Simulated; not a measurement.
Computed properties of SiC

SiC:
```xyz
4
Lattice="3.0563 0.0000 0.0000 -1.5282 2.6469 0.0000 0.0000 0.0000 5.0161" Properties=species:S:1:pos:R:3 pbc="T T T"
Si     0.0000     1.7646     2.5060
Si     1.5282     0.8823     5.0140
C      0.0000     1.7646     4.3910
C      1.5282     0.8823     1.8830
```

Space group P6_3mc (No. 186), wurtzite; conventional cell a = b = 3.0563 Å, c = 5.0161 Å, α = β = 90.00°, γ = 120.00°.

Method: LDA (plane waves, PAW). Geometry: relaxed at this level of theory. Other levels are named where they apply.

**Cell and energy**

```json
{
  "volume_per_atom": "10.14 Å³",
  "density": "3.28 g/cm³",
  "Formation energy from the elements (no fitted shifts)": "-0.28 eV/atom"
}
```

**Electronic structure**

```json
{
 "band_gap": "2.13 eV (indirect)",
 "valence_band_maximum": "at Γ",
 "conduction_band_minimum": "at K (2 equivalent valleys)",
 "smallest_direct_gap_on_the_standard_path": "3.92 eV",
 "electron_effective_mass": "0.26, 0.43, 0.43 mₑ (principal values)",
 "Weight of the conduction-edge state by species (Voronoi cells)": "Si 60 %, C 40 %",
 "Hole effective mass, band 1 of 2 at the edge": "2.5 along x, 1.6 along z (mₑ)",
 "Hole effective mass, band 2 of 2 at the edge": "0.33 along x, 1.6 along z (mₑ)",
 "Weight of the valence-edge state by species (Voronoi cells)": "C 81 %, Si 19 %"
}
```

**Mechanics**

```json
{
  "Bulk modulus (Birch–Murnaghan fit)": "2310 kbar",
  "Pressure derivative B′": "3.9",
  "Elastic constants (relaxed ions, GPa)": "C11 = 522, C12 = 115, C13 = 59.9, C33 = 564, C44 = 155",
  "mechanical_stability": "stable (all eigenvalues of C positive)",
  "hill_bulk_and_shear_moduli": "231 and 191 GPa",
  "Young's modulus": "449 GPa",
  "Poisson's ratio": "0.18",
  "debye_temperature_from_the_elastic_constants": "1150 K",
  "Piezoelectric stress constants (proper, relaxed ions, C/m²)": "e15 = e24 = -0.10, e31 = e32 = -0.23, e33 = 0.51"
}
```

**Dielectric response**

```json
{
 "Electronic dielectric constant ε∞ (DFPT)": "6.89 (xx = yy), 7.24 (zz)",
 "Static dielectric constant ε0 (ions relaxed, cell fixed)": "10.2 (xx = yy), 11.3 (zz)",
 "Born charges (a third of the trace)": "Si +2.76, C -2.76 e",
 "Largest static χ(2) component": "12 pm/V"
}
```

**Phonons**

```json
{
 "Highest zone-centre frequency (without LO–TO term)": "104.3 meV",
 "zone_centre_stability": "no imaginary mode at Γ",
 "dynamical_stability_on_the_path": "stable (no imaginary branch)",
 "zero_point_energy": "111.1 meV/atom",
 "Vibrational entropy at 300 K": "8.5 J/(K·mol of atoms)"
}
```

Measured values beside these (the calculation is for a static lattice, so differences also hold thermal and zero-point effects unless the basis says static lattice):

| quantity | measured | LDA | basis and source |
|---|---|---|---|
| gap (eV) | 3.33 | 2.13 | temperature not stated; as given in Daiki Deguchi, Kazunori Sato, Hiori Kino et al., Japanese Journal of Applied Physics (2016), arXiv:1512.06930 |
| a (Å) | 3.076 | 3.056 | room temperature; as given in Beate Paulus, Fa-Jian Shi, Hermann Stoll, Journal of Physics Condensed Matter (1997), arXiv:cond-mat/9701136 |
| c (Å) | 5.048 | 5.016 | room temperature; as given in Beate Paulus, Fa-Jian Shi, Hermann Stoll, Journal of Physics Condensed Matter (1997), arXiv:cond-mat/9701136 |

The cell was relaxed with LDA under the symmetry of its start. The references are the lowest solids computed at this level, not always the standard phases.

Potentials: the earlier of the program's two PAW sets. The files were generated under PBE; for other functionals the program regenerates the frozen cores, and for LDA and PBEsol the local potential too.
